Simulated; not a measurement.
**A workflow on PH3 (phosphine)**

Wanted: a series of 54 runs (HF/STO-3G, UHF/STO-3G, HF/3-21G, UHF/3-21G, HF/6-31G*, UHF/6-31G*, B3LYP/6-31G*, UB3LYP/6-31G*, and more) of H3P. 

The results are computed with an electronic-structure code.

**Measured values to compare with.**

From NIST CCCBDB, for the gas: adiabatic ionisation energy 9.87 eV.

The results are compared with them further down.

## (1) The molecule

PH3: 4 atoms, total charge 0, spin state singlet. As SMILES, `P`. The shape is that of a PBE0-D4/def2-TZVP optimisation. The run starts from this shape.

Bond lengths: P1–H2 1.420 Å, P1–H3 1.420 Å, P1–H4 1.420 Å. Angles: H2–P1–H3 93.1°, H2–P1–H4 93.1°, H3–P1–H4 93.1°.

## (2) A geometry optimisation at HF/STO-3G (run 1)

The input, job.yaml:

```yaml
crystal:
  periodic: [false, false, false]
  atoms:
    - {symbol: P, position_ang: [0.346000, -0.326500, -0.332800]}
    - {symbol: H, position_ang: [0.630900, -0.034000, 1.027000]}
    - {symbol: H, position_ang: [-1.005500, -0.663000, -0.057200]}
    - {symbol: H, position_ang: [0.028700, 1.023500, -0.636900]}
basis:
  gaussian: {orbitals: STO-3G}
hamiltonian: {xc: hf}
output: {orbitals: {seedname: orbitals}}
relax: {f_tol: 0.002}
```

Launch:

```console
dft run job.yaml --threads 1 --pin off --max-ram 3480MiB --events-out events.jsonl --progress --plain --runs-dir runs
```

Output, cut to the lines that bear on the results:

```text
Warning: RAYON_NUM_THREADS=1 ignored (pool sized by the plan → 1); use --threads N
[...]
Functional definition: HF
  name "HF"
[...]
143 factors; integrals over basis functions are off by at most 4.8e-6 eV
[...]
mean field -9214.69076465 eV, -338.6336396593 hartree, gradient 1.6e-6 eV, S^2 0.000000; 0 other end points of the search recorded, 0 dependent functions left out
[...]
reference -9214.69076465 eV, -338.6336396593 hartree; 9, 9 occupied and 3, 3 virtual orbitals, 143 factors
relax step   1: F+E_penalty+E_count = -9214.69076465 eV  Δ(F+E_penalty+E_count) = +0.000e0 eV  max|allowed force component| = 1.236e0 eV/Å  Δτ_max = 0.0000 Å  (19 SCF iters, accepted)
[...]
relax step   4: F+E_penalty+E_count = -9214.76630984 eV  Δ(F+E_penalty+E_count) = -4.935e-5 eV  max|allowed force component| = 2.379e-3 eV/Å  Δτ_max = 0.0014 Å  (16 SCF iters, accepted)
[...]
relax step   5: F+E_penalty+E_count = -9214.76631003 eV  Δ(F+E_penalty+E_count) = -1.864e-7 eV  max|allowed force component| = 9.896e-4 eV/Å  Δτ_max = 0.0001 Å  (16 SCF iters, accepted)
143 factors; integrals over basis functions are off by at most 5.3e-6 eV
[...]
mean field -9214.76631003 eV, -338.6364159005 hartree, gradient 3.2e-5 eV, S^2 0.000000; 1 other end points of the search recorded, 0 dependent functions left out
[...]
reference -9214.76631003 eV, -338.6364159005 hartree; 9, 9 occupied and 3, 3 virtual orbitals, 143 factors
Total energy: -9214.76631003 eV, -338.6364159005 hartree
Atom 0 at     0.332572    -0.313854    -0.319821 Å, force     0.000990    -0.000944    -0.000927 eV/Å
Atom 1 at     0.617804    -0.034821     1.001030 Å, force    -0.000018     0.000248     0.000683 eV/Å
Atom 2 at    -0.979996    -0.648929    -0.057614 Å, force    -0.000698    -0.000010     0.000242 eV/Å
Atom 3 at     0.029721     0.997605    -0.623494 Å, force    -0.000274     0.000706     0.000001 eV/Å
Dipole moment:    -0.074424     0.070241     0.071581 e Å
```

It took 0.48 s on 1 thread of Arm Neoverse V1, shared host.

Step by step:

```tsv
step	energy from the first frame kept (eV)	largest force (eV/Å)
1	0.0000	2.0751
2	-0.0753	0.0710
3	-0.0755	0.0290
4	-0.0755	0.0040
5	-0.0755	0.0017
```

After the run. Bond lengths: P1–H2 1.380 Å, P1–H3 1.380 Å, P1–H4 1.380 Å. Angles: H2–P1–H3 93.7°, H2–P1–H4 93.7°, H3–P1–H4 93.7°.

## (3) Vibrational wavenumbers at HF/STO-3G (run 2)

The input, job.yaml:

```yaml
crystal:
  periodic: [false, false, false]
  atoms:
    - symbol: P
      position_ang: [0.332572, -0.313854, -0.319821]
    - symbol: H
      position_ang: [0.617804, -0.034821, 1.001030]
    - symbol: H
      position_ang: [-0.979996, -0.648929, -0.057614]
    - symbol: H
      position_ang: [0.029721, 0.997605, -0.623494]
basis:
  gaussian: {orbitals: STO-3G}
hamiltonian: {xc: hf}
phonons: {temperatures: {t_min: 298.15, t_max: 298.15, t_step: 1}}
```

Launch:

```console
dft run job.yaml --threads 1 --pin off --max-ram 3480MiB --events-out events.jsonl --progress --plain --runs-dir runs
```

Output, cut to the lines that bear on the results:

```text
Warning: RAYON_NUM_THREADS=1 ignored (pool sized by the plan → 1); use --threads N
[... 2 set-up lines as earlier in the session ...]
[...]
143 factors; integrals over basis functions are off by at most 5.5e-6 eV
[...]
mean field -9214.76631003 eV, -338.6364159005 hartree, gradient 1.9e-6 eV, S^2 0.000000; 0 other end points of the search recorded, 0 dependent functions left out
[...]
reference -9214.76631003 eV, -338.6364159005 hartree; 9, 9 occupied and 3, 3 virtual orbitals, 143 factors
[...]
143 factors; integrals over basis functions are off by at most 5.5e-6 eV
[...]
mean field -9214.76617724 eV, -338.6364110206 hartree, gradient 1.0e-6 eV, S^2 0.000000; 0 other end points of the search recorded, 0 dependent functions left out
[...]
reference -9214.76617724 eV, -338.6364110206 hartree; 9, 9 occupied and 3, 3 virtual orbitals, 143 factors
[...]
143 factors; integrals over basis functions are off by at most 5.5e-6 eV
[...]
reference -9214.76624925 eV, -338.6364136670 hartree; 9, 9 occupied and 3, 3 virtual orbitals, 143 factors
[...]
143 factors; integrals over basis functions are off by at most 5.5e-6 eV
mean field -9214.76625200 eV, -338.6364137680 hartree, gradient 1.0e-6 eV, S^2 0.000000; 0 other end points of the search recorded, 0 dependent functions left out
[...]
reference -9214.76625200 eV, -338.6364137680 hartree; 9, 9 occupied and 3, 3 virtual orbitals, 143 factors
Total energy: -9214.76631003 eV, -338.6364159005 hartree
Atom 0 at     0.332572    -0.313854    -0.319821 Å, force     0.000975    -0.000925    -0.000941 eV/Å
Atom 1 at     0.617804    -0.034821     1.001030 Å, force    -0.000015     0.000250     0.000695 eV/Å
Atom 2 at    -0.979996    -0.648929    -0.057614 Å, force    -0.000696    -0.000014     0.000243 eV/Å
Atom 3 at     0.029721     0.997605    -0.623494 Å, force    -0.000265     0.000690     0.000004 eV/Å
Dipole moment:    -0.074424     0.070241     0.071582 e Å
Vibrations: 1427.32 1542.80 1542.81 3040.21 3090.82 3090.82 cm⁻¹, zero-point energy 0.851448 eV
```

It took 0.68 s on 1 thread of Arm Neoverse V1, shared host.

Runs 3 to 53 aren't shown in full; the table further down has their settings and results.

## (4) The doublet cation: a geometry optimisation at UCCSD(T)/def2-TZVP (run 54)

The input, molecule.yaml:

```yaml
basis:
  gaussian:
    orbitals: def2-TZVP
crystal:
  periodic: [false, false, false]
  atoms:
    - symbol: P
      position_ang: [0.341885, -0.322645, -0.328778]
    - symbol: H
      position_ang: [0.634419, -0.035664, 1.028223]
    - symbol: H
      position_ang: [-1.006625, -0.666394, -0.059074]
    - symbol: H
      position_ang: [0.030421, 1.024703, -0.640271]
total_charge: 1
magnetization:
  spin_polarized: true
  initial_magnetization: 1
correlation:
  method: ccsd_t
accuracy: high
scf:
  omitted_lower_state_checks: [cluster_reference]
relax: {}
```

Launch:

```console
dft run molecule.yaml --threads 1 --pin off --max-ram 3480MiB --events-out events.jsonl --progress --plain --runs-dir runs
```

Output, cut to the lines that bear on the results:

```text
Warning: RAYON_NUM_THREADS=1 ignored (pool sized by the plan → 1); use --threads N
[...]
[... 2 set-up lines as earlier in the session ...]
[...]
1001 factors; integrals over basis functions are off by at most 2.3e-9 eV
[...]
mean field -9310.02504029 eV, -342.1371096692 hartree, gradient 2.5e-8 eV, S^2 0.755009; 0 other end points of the search recorded, 0 dependent functions left out
5 core orbitals not correlated: weight in the atoms' cores, before any rotation towards them, 1.000 or more for the frozen orbitals, at most 0.000 for the correlated occupied ones
reference -9310.02504029 eV, -342.1371096692 hartree; 4, 3 occupied and 46, 47 virtual orbitals, 1001 factors
second order -3.37676394 eV of doubles, -0.00000000 eV of singles
cycle   1  -3.92969081 eV  change   -5.5e-1 eV  update   5.5e-2
[...]
perturbative correction -0.12016760 eV, -0.0044160778 hartree
[...]
5 core orbitals not correlated: weight in the atoms' cores, before any rotation towards them, 1.000 or more for the frozen orbitals, at most 0.000 for the correlated occupied ones
reference -9310.89006571 eV, -342.1688987667 hartree; 4, 3 occupied and 46, 47 virtual orbitals, 1001 factors
second order -3.28668809 eV of doubles, -0.00000000 eV of singles
[...]
cycle  20  -4.04889626 eV  change  -1.1e-10 eV  update  3.9e-10
perturbative correction -0.10754867 eV, -0.0039523406 hartree
[...]
Total energy: -9315.04651063 eV, -342.3216453004 hartree
Atom 0 at     0.165195    -0.155886    -0.158837 Å, force     0.004553    -0.004297    -0.004379 eV/Å
Atom 1 at     0.791938    -0.110124     1.092635 Å, force    -0.001022     0.001337     0.002069 eV/Å
Atom 2 at    -1.065374    -0.823976    -0.137954 Å, force    -0.002110     0.000919     0.001348 eV/Å
Atom 3 at     0.108341     1.089985    -0.795744 Å, force    -0.001422     0.002040     0.000963 eV/Å
Dipole moment:    -0.045938     0.043356     0.044183 e Å
Checks for a lower state left out: cluster_reference
```

It took 55 s on 1 thread of Arm Neoverse V1, shared host; peak memory 0.36 GiB.

Steps, from the record of the run:

```tsv
step	energy from the first frame kept (eV)	largest force (eV/Å)
1	0.0000	3.3584
2	-0.6558	1.5378
3	-0.7314	0.5488
4	-0.7499	0.0397
5	-0.7500	0.0076
```

After the run. Bond lengths: P1–H2 1.400 Å, P1–H3 1.400 Å, P1–H4 1.400 Å. Angles: H2–P1–H3 113.3°, H2–P1–H4 113.3°, H3–P1–H4 113.3°.

## (5) Overview of the runs

```tsv
run	level	task	walk f tol	partner	energy (Eh)	dipole moment (D)	wall time
1	HF/STO-3G	optimise	0.002	base	-338.636416	0.60	0.48 s
2	HF/STO-3G	frequencies	–	base	-338.636416	0.60	0.68 s
3	UHF/STO-3G	energy	–	cation	-338.364784	–	0.06 s
4	UHF/STO-3G	optimise	–	cation	-338.395635	–	0.4 s
5	HF/3-21G	optimise	0.002	base	-340.704516	1.24	0.46 s
6	HF/3-21G	frequencies	–	base	-340.704516	1.24	0.83 s
7	UHF/3-21G	energy	–	cation	-340.358304	–	0.08 s
8	UHF/3-21G	optimise	–	cation	-340.384322	–	0.62 s
9	HF/6-31G* (Cartesian functions)	optimise	0.002	base	-342.447959	0.88	1 s
10	HF/6-31G* (Cartesian functions)	frequencies	–	base	-342.447959	0.88	1.9 s
11	UHF/6-31G* (Cartesian functions)	energy	–	cation	-342.104652	–	0.12 s
12	UHF/6-31G* (Cartesian functions)	optimise	–	cation	-342.131561	–	0.87 s
13	B3LYP/6-31G* (Cartesian functions)	optimise	0.002	base	-343.140281	0.96	2.1 s
14	B3LYP/6-31G* (Cartesian functions)	frequencies	–	base	-343.140281	0.96	4.8 s
15	UB3LYP/6-31G* (Cartesian functions)	energy	–	cation	-342.752810	–	0.64 s
16	UB3LYP/6-31G* (Cartesian functions)	optimise	–	cation	-342.780513	–	3.9 s
17	PBE/def2-SVP	optimise	0.002	base	-342.861427	0.85	2.2 s
18	PBE/def2-SVP	frequencies	–	base	-342.861427	0.85	3.9 s
19	UPBE/def2-SVP	energy	–	cation	-342.474665	–	0.54 s
20	UPBE/def2-SVP	optimise	–	cation	-342.504757	–	4.2 s
21	MP2/6-31G* (Cartesian functions)	optimise	0.002	base	-342.551704	1.00	0.95 s
22	MP2/6-31G* (Cartesian functions)	frequencies	–	base	-342.551703	1.00	2.2 s
23	UMP2/6-31G* (Cartesian functions)	energy	–	cation	-342.186553	–	0.12 s
24	UMP2/6-31G* (Cartesian functions)	optimise	–	cation	-342.213750	–	1.3 s
25	CCSD(T)/cc-pVTZ	optimise	0.002	base	-342.692467	0.65	72 s
26	CCSD(T)/cc-pVTZ	frequencies	–	base	-342.692467	0.65	3 min
27	wB97X-V/def2-TZVP	optimise	0.002	base	-343.095235	0.71	11 s
28	wB97X-V/def2-TZVP	frequencies	–	base	-343.095235	0.71	21 s
29	U-wB97X-V/def2-TZVP	energy	–	cation	-342.708755	–	3 s
30	U-wB97X-V/def2-TZVP	optimise	–	cation	-342.735824	–	20 s
31	MP2/aug-cc-pVDZ	optimise	0.002	base	-342.614054	0.63	2.6 s
32	MP2/aug-cc-pVDZ	frequencies	–	base	-342.614054	0.63	11 s
33	UMP2/aug-cc-pVDZ	energy	–	cation	-342.235604	–	0.32 s
34	UMP2/aug-cc-pVDZ	optimise	–	cation	-342.263756	–	5.1 s
35	SVWN5/def2-TZVP	optimise	0.002	base	-341.853973	0.72	1.9 s
36	SVWN5/def2-TZVP	frequencies	–	base	-341.853973	0.72	4.5 s
37	USVWN5/def2-TZVP	energy	–	cation	-341.459013	–	0.44 s
38	USVWN5/def2-TZVP	optimise	–	cation	-341.487762	–	3.3 s
39	wB97M-V/def2-TZVPD	optimise	0.002	base	-343.114854	0.55	15 s
40	wB97M-V/def2-TZVPD	frequencies	–	base	-343.114854	0.55	46 s
41	U-wB97M-V/def2-TZVPD	energy	–	cation	-342.725711	–	4.2 s
42	U-wB97M-V/def2-TZVPD	optimise	–	cation	-342.752903	–	26 s
43	CCSD(T)/cc-pVDZ	optimise	0.002	base	-342.637723	0.68	5.1 s
44	CCSD(T)/cc-pVDZ	frequencies	–	base	-342.637723	0.68	23 s
45	UCCSD(T)/cc-pVDZ	energy	–	cation	-342.259828	–	0.66 s
46	UCCSD(T)/cc-pVDZ	optimise	–	cation	-342.288513	–	11 s
47	MP2/cc-pVTZ	optimise	0.002	base	-342.657576	0.68	3.3 s
48	MP2/cc-pVTZ	frequencies	–	base	-342.657576	0.68	14 s
49	UMP2/cc-pVTZ	energy	–	cation	-342.274830	–	0.34 s
50	UMP2/cc-pVTZ	optimise	–	cation	-342.303377	–	6.3 s
51	CCSD(T)/def2-TZVP	optimise	0.002	base	-342.678285	0.68	18 s
52	CCSD(T)/def2-TZVP	frequencies	–	base	-342.678285	0.68	53 s
53	UCCSD(T)/def2-TZVP	energy	–	cation	-342.294082	–	2.2 s
54	UCCSD(T)/def2-TZVP	optimise	–	cation	-342.321645	–	55 s
```

## (6) Results

| quantity | value |
| --- | --- |
| doublet cation, run 54: total energy at the end | -342.32165 Eh |
| doublet cation, run 54: correlation energy (5 core orbitals frozen) | -152.7 mEh |
| doublet cation, run 54: (T) correction | -3.95 mEh |
| doublet cation, run 54: ⟨S²⟩ of the reference determinant | 0.758 |
| doublet cation, run 54: T1 diagnostic | 0.014 |
| vertical ionisation energy (to the doublet cation), HF/3-21G | 9.421 eV |
| vertical ionisation energy (to the doublet cation), CCSD(T)/cc-pVDZ | 10.283 eV |
| vertical ionisation energy (to the doublet cation), CCSD(T)/def2-TZVP | 10.455 eV |
| adiabatic ionisation energy (to the doublet cation, no zero-point term), B3LYP/6-31G* | 9.790 eV |
| adiabatic ionisation energy (to the doublet cation, no zero-point term), wB97X-V/def2-TZVP | 9.780 eV |
| adiabatic ionisation energy (to the doublet cation, no zero-point term), SVWN5/def2-TZVP | 9.965 eV |
| adiabatic ionisation energy (to the doublet cation, no zero-point term), wB97M-V/def2-TZVPD | 9.849 eV |
| adiabatic ionisation energy (to the doublet cation, no zero-point term), CCSD(T)/cc-pVDZ | 9.503 eV |

At HF/3-21G: removing an electron at fixed nuclei costs 9.42 eV (909 kJ/mol). At CCSD(T)/cc-pVDZ: removing an electron at fixed nuclei costs 10.28 eV (237 kcal/mol). At CCSD(T)/def2-TZVP: the vertical ionisation energy comes to 10.45 eV (1009 kJ/mol). At B3LYP/6-31G*: the adiabatic ionisation energy (to the doublet cation, no zero-point term) is 9.79 eV (226 kcal/mol). The measured adiabatic value is 9.87 eV (NIST CCCBDB), which includes the change in zero-point energy. At wB97X-V/def2-TZVP: the adiabatic ionisation energy (to the doublet cation, no zero-point term) is 9.78 eV (226 kcal/mol). Totals of different functionals can't be ranked against each other. In runs 1, 2, 3, 4 the basis is minimal, so the values are rough. All runs together took 11 min, the longest 3 min.
